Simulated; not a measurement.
Antiferromagnetic bcc Cr was calculated with PBE0 (plane waves, PAW).

Numerical settings: plane-wave cutoff 460 eV, 10×10×10 k mesh, Fermi–Dirac smearing 0.05 eV, spin-polarised with opposed moments, scalar-relativistic PAW data made under PBE.

Energies at three volumes about the minimum:

```json
[
 {"V (Å³/atom)": "13.762", "E − E_lowest (meV/atom)": "2.88"},
 {"V (Å³/atom)": "14.166", "E − E_lowest (meV/atom)": "0.00"},
 {"V (Å³/atom)": "14.467", "E − E_lowest (meV/atom)": "2.62"}
]
```

Question: Fit a parabola by hand: where is the minimum, and what is the bulk modulus?

Answer: Slopes: (0.00 − 2.88)/(14.166 − 13.762) = -7.129 and (2.62 − 0.00)/(14.467 − 14.166) = 8.704 meV/Å³. Curvature E″ = 2 × (8.704 − (-7.129))/(14.467 − 13.762) = 44.916 meV/Å⁶. From the middle of the first interval, the slope vanishes at V0 = 13.9640 − (-7.129)/44.916 = 14.123 Å³/atom. B = V0 E″ = 14.123 × 44.916 meV/Å³ × 0.1602 GPa per meV/Å³ = 102 GPa. The full Birch–Murnaghan fit to all volumes gives V0 = 14.114 Å³/atom and B0 = 101 GPa.

Measured, for comparison: bulk modulus 194 GPa (corrected for temperature and zero-point phonon effects, our sources range from 174 to 205; as tabulated in Levämäki et al. (2014), arXiv:1402.3671); equilibrium volume per atom 11.91 Å³/atom (corrected for temperature and zero-point phonon effects; as tabulated in Levämäki et al. (2014), arXiv:1402.3671). Computed (rounded) less measured: bulk modulus not scored (sources differ), equilibrium volume per atom +18.5 %.

Note: the cell is far larger than the measured one, and PBE0 ends here in a state with large moments (about 3.2 μB per atom) and a gap of 0.42 eV on the k mesh, whereas real chromium is a metal with small moments, so these values describe that state and not the real metal; the commensurate order stands in for chromium's spin-density wave, and the size of the moments varies much between levels; the collinear magnetic order is the start's and need not be the measured one.
